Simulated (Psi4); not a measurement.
**B3LYP/6-31G(d) (Cartesian functions) run of CCl3F (trichlorofluoromethane)**

What is the vertical singlet–triplet gap of CCl3F (trichlorofluoromethane) at B3LYP/6-31G* (Cartesian functions)? 

Program for the calculation: Psi4 1.11.

**Measured values to compare with.**

From NIST CCCBDB, for the gas: dipole moment 0.45 D.

The runs below are set against these values where they give the same quantity.

## Step 1: The molecule

CCl3F has 5 atoms, charge 0, and is taken as a singlet. As SMILES, `FC(Cl)(Cl)Cl`. The coordinates come from a PBE0-D4/def2-TZVP relaxation.

Bond lengths: F1–C2 1.333 Å, C2–Cl3 1.760 Å, C2–Cl4 1.760 Å, C2–Cl5 1.760 Å. Angles: F1–C2–Cl3 108.5°, F1–C2–Cl4 108.5°, F1–C2–Cl5 108.5°, Cl3–C2–Cl4 110.4°, Cl3–C2–Cl5 110.4°, Cl4–C2–Cl5 110.4°.

## Step 2: Energy and forces at B3LYP/6-31G(d) (Cartesian functions)

Input file run_ase.py:

```python
import numpy as np
from ase.calculators.psi4 import Psi4
from ase import Atoms

mol = Atoms(['F', 'C', 'Cl', 'Cl', 'Cl'], positions=[
    [0.911880, -0.820730, 0.677360],
    [0.044670, -0.040210, 0.033190],
    [-1.384510, 0.157610, 1.040990],
    [-0.379970, -0.814480, -1.489160],
    [0.807920, 1.517810, -0.262390],
])
calc = Psi4(atoms=mol, method='b3lyp', basis='6-31G*', memory='2200MB', num_threads=1, charge=0, multiplicity=1, label='ccl3f', reference='rks')
calc.psi4.set_options({'puream': False, 'e_convergence': 1e-09, 'd_convergence': 1e-08, 'scf_type': 'pk', 'dft_radial_points': 99, 'dft_spherical_points': 590})
mol.calc = calc

forces = mol.get_forces()
print(f'energy: {mol.get_potential_energy():.6f} eV')
print('forces / eV A^-1')
print(np.round(forces, 5))
```

Launch:

```sh
$ python run_ase.py
```

ccl3f.dat, cut to the lines that bear on the results:

```text
[...]
  Running in c1 symmetry.
[...]
  Nuclear repulsion =  368.460948749158433
[...]
  Multiplicity = 1
[...]
  Nalpha       = 33
  Nbeta        = 33
[...]
    Number of basis functions: 87
[...]
   @RKS iter   1: -1518.45087006586914    1.28398e-01   4.16205e-03 DIIS/ADIIS
[...]
   @RKS iter  10: -1518.50360290014237   -9.54969e-12   5.71032e-09 DIIS
[...]
    Orbital Energies [Eh]
    ---------------------
    Doubly Occupied:
       1A   -101.581467     2A   -101.581466     3A   -101.581464
       4A    -24.759023     5A    -10.453808     6A     -9.499791
       7A     -9.499790     8A     -9.499770     9A     -7.264418
      10A     -7.264387    11A     -7.264386    12A     -7.253285
      13A     -7.253284    14A     -7.253273    15A     -7.253173
      16A     -7.253170    17A     -7.253169    18A     -1.289242
      19A     -0.956509    20A     -0.865612    21A     -0.865611
      22A     -0.669339    23A     -0.563981    24A     -0.549811
      25A     -0.549810    26A     -0.432651    27A     -0.432651
      28A     -0.377946    29A     -0.366758    30A     -0.366756
      31A     -0.336439    32A     -0.336438    33A     -0.322236
[...]
  @RKS Final Energy: -1518.50360290014237
   => Energetics <=
    Nuclear Repulsion Energy =            368.4609487491584332
    One-Electron Energy =               -2830.1238540990352703
    Two-Electron Energy =                1024.2532134743617007
    DFT Exchange-Correlation Energy =     -81.0939110246273032
    Empirical Dispersion Energy =           0.0000000000000000
    VV10 Nonlocal Energy =                  0.0000000000000000
    Total Energy =                      -1518.5036029001423685
[...]
 Multipole Moments:
 ------------------------------------------------------------------------------------
     Multipole            Electronic (a.u.)      Nuclear  (a.u.)        Total (a.u.)
 ------------------------------------------------------------------------------------
 L = 1.  Multiply by 2.5417464519 to convert [e a0] to [Debye]
 Dipole X            :          0.3533065           -0.4077951           -0.0544887
 Dipole Y            :         -0.3179882            0.3670308            0.0490426
 Dipole Z            :          0.2624579           -0.3029148           -0.0404569
 Magnitude           :                                                    0.0837314
[...]
  -Total Gradient:
     Atom            X                  Y                   Z
    ------   -----------------  -----------------  -----------------
       1       -0.006289941663     0.005663507347    -0.004677496378
       2       -0.000602965732     0.000541264947    -0.000439320661
       3        0.011835639116    -0.000906624124    -0.009728287677
       4        0.002843328034     0.007792160944     0.012913566632
       5       -0.007786147517    -0.013084752783     0.001933413674
[...]
```

Standard output:

```text
energy: -41320.587718 eV
forces / eV A^-1
[[ 0.32344 -0.29123  0.24053]
 [ 0.03101 -0.02783  0.02259]
 [-0.60861  0.04662  0.50025]
 [-0.14621 -0.40069 -0.66404]
 [ 0.40038  0.67285 -0.09942]]
```

Run time: 34 s. Hardware: 1 thread of Intel Xeon at 2.50GHz (Skylake/Cascade Lake), shared host; peak memory 0.88 GiB.

## Step 3: The triplet, same level

Input file job.in:

```
memory 2200 mb

molecule {
  0 3
  F
  C 1 1.332749
  Cl 2 1.759929 1 108.50915
  Cl 2 1.759933 1 108.50818 3 -120.00052
  Cl 2 1.759927 1 108.50825 4 -119.99894
  units angstrom
  symmetry c1
}

set {
  basis                6-31G*
  reference            uks
  puream               false
  e_convergence        1e-09
  d_convergence        1e-08
  scf_type             pk
  dft_radial_points    99
  dft_spherical_points 590
  maxiter              100
}

e_tot, wfn = gradient('b3lyp', return_wfn=True)
oeprop(wfn, 'MAYER_INDICES', 'LOWDIN_CHARGES', 'QUADRUPOLE')
print_variables()
```

Launch:

```sh
$ psi4 -n 1 job.in job.out
```

job.out, cut to the lines that bear on the results:

```text
[...]
  Running in c1 symmetry.
[...]
  Nuclear repulsion =  368.460924782533311
[...]
  Multiplicity = 3
[...]
  Nalpha       = 34
  Nbeta        = 32
[...]
    Number of basis functions: 87
[...]
   @UKS iter   1: -1518.25605486028303    3.23213e-01   3.37049e-03 ADIIS/DIIS
[...]
   @UKS iter  12: -1518.29012297405097   -9.54969e-12   7.12878e-09 DIIS
[...]
   @S^2 Observed:                2.004190443E+00
[...]
  @UKS Final Energy: -1518.29012297405097
   => Energetics <=
    Nuclear Repulsion Energy =            368.4609247825333114
    One-Electron Energy =               -2829.6976222258081179
    Two-Electron Energy =                1024.0469968398681431
    DFT Exchange-Correlation Energy =     -81.1004223706442531
    Empirical Dispersion Energy =           0.0000000000000000
    VV10 Nonlocal Energy =                  0.0000000000000000
    Total Energy =                      -1518.2901229740509734
[...]
  -Total Gradient:
     Atom            X                  Y                   Z
    ------   -----------------  -----------------  -----------------
       1       -0.000000260558     0.000004336127     0.011559986312
       2       -0.000004435428    -0.000002604557     0.051033910748
       3        0.000001979768     0.077595662941    -0.020863841804
       4        0.067203777296    -0.038802164702    -0.020863139132
       5       -0.067201884467    -0.038797767003    -0.020862879224
[...]
 Multipole Moments:
 ------------------------------------------------------------------------------------
     Multipole            Electronic (a.u.)      Nuclear  (a.u.)        Total (a.u.)
 ------------------------------------------------------------------------------------
 L = 1.  Multiply by 2.5417464519 to convert [e a0] to [Debye]
 Dipole X            :         -0.0000057           -0.0000002           -0.0000059
 Dipole Y            :          0.0000147            0.0000012            0.0000159
 Dipole Z            :         -0.5928781            0.6267104            0.0338323
 Magnitude           :                                                    0.0338323
 L = 2.  Multiply by 1.3450342976 to convert [e a0^2] to [Debye ang]
 Quadrupole XX       :       -289.0485820          253.6270399          -35.4215421
 Quadrupole XY       :          0.0005350           -0.0005296            0.0000054
[...]
```

Wall time 50 s (1 thread of Intel Xeon at 2.50GHz (Skylake/Cascade Lake), shared host); peak memory 0.87 GiB.

## Step 4: Results

At B3LYP/6-31G* (Cartesian functions):

| quantity | value |
| --- | --- |
| singlet: total energy | -1518.50360 Eh |
| singlet: dipole moment | 0.21 D |
| singlet: HOMO energy | -8.77 eV |
| singlet: LUMO energy | -1.39 eV |
| singlet: HOMO–LUMO gap | 7.38 eV |
| singlet: largest force on an atom | 0.789 eV/Å |
| triplet: total energy | -1518.29012 Eh |
| triplet: dipole moment | 0.09 D |
| triplet: HOMO energy (highest over α and β) | -3.05 eV |
| triplet: ⟨S²⟩ | 2.004 |
| triplet: largest force on an atom | 4.132 eV/Å |
| vertical energy of the triplet above the singlet | 5.809 eV |

At this shape the triplet lies 5.81 eV (560 kJ/mol) above the singlet. The largest force (singlet) is 0.79 eV/Å: the shape isn't a stationary point for this species at this level. At B3LYP/6-31G*: Experiment gives 0.45 D for the dipole moment (NIST CCCBDB), so the computed value is 0.24 D (53 %) too low.
